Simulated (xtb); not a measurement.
xtb input (GFN1-xTB):

```bash
xtb mol.xyz --gfn 1 --sp --chrg 0 --uhf 1
```
mol.xyz:
```
10

N      0.00159167     0.00124015     1.33862038
C     -0.00164628    -0.00128270    -1.38454824
C      0.00454094     1.14182373     0.65581616
C     -0.00297884    -1.14060661     0.65793964
C     -0.00486242    -1.20833868    -0.74203708
C      0.00309513     1.20696169    -0.74428417
H      0.00825189     2.05866771     1.23698913
H     -0.00530568    -2.05637217     1.24081758
H     -0.00861285    -2.16324948    -1.25072209
H      0.00563376     2.16092832    -1.25474511
```

Output:

```
-----------------------------------------------------------
     |                   =====================                   |
     |                           x T B                           |
     |                   =====================                   |
     |                         S. Grimme                         |
     |          Mulliken Center for Theoretical Chemistry        |
     |                    University of Bonn                     |
      -----------------------------------------------------------

   xtb is free software: you can redistribute it and/or modify it under
   the terms of the GNU Lesser General Public License as published by
   the Free Software Foundation, either version 3 of the License, or
   (at your option) any later version.

   xtb is distributed in the hope that it will be useful,
   but WITHOUT ANY WARRANTY; without even the implied warranty of
   MERCHANTABILITY or FITNESS FOR A PARTICULAR PURPOSE.  See the
   GNU Lesser General Public License for more details.

   Cite this work as:
   * C. Bannwarth, E. Caldeweyher, S. Ehlert, A. Hansen, P. Pracht,
     J. Seibert, S. Spicher, S. Grimme, WIREs Comput. Mol. Sci., 2020, 11,
     e01493. DOI: 10.1002/wcms.1493

   for GFN2-xTB:
   * C. Bannwarth, S. Ehlert and S. Grimme., J. Chem. Theory Comput., 2019,
     15, 1652-1671. DOI: 10.1021/acs.jctc.8b01176
   for GFN1-xTB:
   * S. Grimme, C. Bannwarth, P. Shushkov, J. Chem. Theory Comput., 2017,
     13, 1989-2009. DOI: 10.1021/acs.jctc.7b00118
   for GFN0-xTB:
   * P. Pracht, E. Caldeweyher, S. Ehlert, S. Grimme, ChemRxiv, 2019, preprint.
     DOI: 10.26434/chemrxiv.8326202.v1
   for GFN-FF:
   * S. Spicher and S. Grimme, Angew. Chem. Int. Ed., 2020, 59, 15665-15673.
     DOI: 10.1002/anie.202004239

   for ALPB and GBSA implicit solvation:
   * S. Ehlert, M. Stahn, S. Spicher, S. Grimme, J. Chem. Theory Comput.,
     2021, 17, 4250-4261. DOI: 10.1021/acs.jctc.1c00471

   for ddCOSMO and CPCM-X implicit solvation:
   * M. Stahn, S. Ehlert, S. Grimme, J. Phys. Chem. A,
     2023, XX, XXXX-XXXX. DOI: 10.1021/acs.jpca.3c04382

   for DFT-D4:
   * E. Caldeweyher, C. Bannwarth and S. Grimme, J. Chem. Phys., 2017,
     147, 034112. DOI: 10.1063/1.4993215
   * E. Caldeweyher, S. Ehlert, A. Hansen, H. Neugebauer, S. Spicher,
     C. Bannwarth and S. Grimme, J. Chem. Phys., 2019, 150, 154122.
     DOI: 10.1063/1.5090222
   * E. Caldeweyher, J.-M. Mewes, S. Ehlert and S. Grimme, Phys. Chem. Chem. Phys.
     2020, 22, 8499-8512. DOI: 10.1039/D0CP00502A

   for sTDA-xTB:
   * S. Grimme and C. Bannwarth, J. Chem. Phys., 2016, 145, 054103.
     DOI: 10.1063/1.4959605

   in the mass-spec context:
   * V. Asgeirsson, C. Bauer and S. Grimme, Chem. Sci., 2017, 8, 4879.
[...]
 iterations                     ...        0 min,  0.003 sec ( 27.901%)
 molecular gradient             ...        0 min,  0.004 sec ( 42.672%)
 printout                       ...        0 min,  0.000 sec (  3.331%)

         :::::::::::::::::::::::::::::::::::::::::::::::::::::
         ::                     SUMMARY                     ::
         :::::::::::::::::::::::::::::::::::::::::::::::::::::
         :: total energy             -15.789942112931 Eh    ::
         :: gradient norm              0.026743235187 Eh/a0 ::
         :: HOMO-LUMO gap              2.297349406555 eV    ::
         ::.................................................::
         :: SCC energy               -16.040536005992 Eh    ::
         :: -> electrostatic           0.014497921622 Eh    ::
         :: repulsion energy           0.254373063498 Eh    ::
         :: dispersion energy         -0.003779170437 Eh    ::
         :: halogen bond corr.         0.000000000000 Eh    ::
         :: add. restraining           0.000000000000 Eh    ::
         :: total charge               0.000000000000 e     ::
         :::::::::::::::::::::::::::::::::::::::::::::::::::::

           -------------------------------------------------
          |                Property Printout                |
           -------------------------------------------------

    * Orbital Energies and Occupations

         #    Occupation            Energy/Eh            Energy/eV
      -------------------------------------------------------------
         1        2.0000           -0.7646577             -20.8074
       ...           ...                  ...                  ...
         3        2.0000           -0.6556027             -17.8399
         4        2.0000           -0.6261388             -17.0381
         5        2.0000           -0.6138072             -16.7025
         6        2.0000           -0.5727442             -15.5852
         7        2.0000           -0.5509949             -14.9933
         8        2.0000           -0.5487468             -14.9322
         9        2.0000           -0.5322776             -14.4840
        10        2.0000           -0.5276767             -14.3588
        11        2.0000           -0.4820106             -13.1162
        12        2.0000           -0.4563342             -12.4175
        13        2.0000           -0.4452017             -12.1146
        14        2.0000           -0.4398604             -11.9692
        15        1.0000           -0.3579657              -9.7407 (HOMO)
        16                         -0.2735397              -7.4434 (LUMO)
Note: The following floating-point exceptions are signalling: IEEE_DENORMAL
normal termination of xtb
        17                         -0.2722356              -7.4079
        18                         -0.1448345              -3.9411
        19                         -0.1114049              -3.0315
        20                         -0.1022245              -2.7817
        21                         -0.0924455              -2.5156
        22                         -0.0850071              -2.3132
        23                          0.1881388               5.1195
        24                          0.2165800               5.8934
        25                          0.2530842               6.8868
        26                          0.2624132               7.1406
       ...                                ...                  ...
        32                          0.6422320              17.4760
      -------------------------------------------------------------
                  HL-Gap            0.0844260 Eh            2.2973 eV
             Fermi-level           -0.3573329 Eh           -9.7235 eV

  Mulliken/CM5 charges         n(s)   n(p)   n(d)
     1N    -0.31047 -0.50563   1.538  3.773  0.000
     2C    -0.06125 -0.06584   1.209  2.853  0.000
     3C     0.14745  0.17234   1.036  2.817  0.000
     4C     0.14745  0.17234   1.036  2.817  0.000
     5C    -0.03235 -0.07937   1.066  2.967  0.000
     6C    -0.03235 -0.07937   1.066  2.967  0.000
     7H     0.03199  0.09785   0.968  0.000  0.000
     8H     0.03199  0.09785   0.968  0.000  0.000
     9H     0.03876  0.09491   0.961  0.000  0.000
    10H     0.03876  0.09491   0.961  0.000  0.000

Wiberg/Mayer (AO) data.
largest (>0.10) Wiberg bond orders for each atom

 ---------------------------------------------------------------------------
     #   Z sym  total        # sym  WBO       # sym  WBO       # sym  WBO
 ---------------------------------------------------------------------------
     1   7 N    3.124 --     4 C    1.431     3 C    1.431     2 C    0.187
     2   6 C    3.369 --     5 C    1.502     6 C    1.502     1 N    0.187
     3   6 C    3.966 --     1 N    1.431     6 C    1.376     7 H    0.964
                             5 C    0.116
     4   6 C    3.966 --     1 N    1.431     5 C    1.376     8 H    0.964
                             6 C    0.116
     5   6 C    3.992 --     2 C    1.502     4 C    1.376     9 H    0.965
                             3 C    0.116
     6   6 C    3.992 --     2 C    1.502     3 C    1.376    10 H    0.965
                             4 C    0.116
     7   1 H    1.013 --     3 C    0.964
     8   1 H    1.013 --     4 C    0.964
     9   1 H    1.010 --     5 C    0.965
    10   1 H    1.010 --     6 C    0.965
 ---------------------------------------------------------------------------

Topologies differ in total number of bonds
Writing topology from bond orders to xtbtopo.mol

 dipole moment from electron density (au)
     X       Y       Z
  -0.0003  -0.0002  -0.2400  total (Debye):    0.610

           -------------------------------------------------
          | TOTAL ENERGY              -15.789942112931 Eh   |
          | GRADIENT NORM               0.026743235187 Eh/α |
          | HOMO-LUMO GAP               2.297349406555 eV   |
           -------------------------------------------------

------------------------------------------------------------------------
------------------------------------------------------------------------
 total:
 SCF:
```
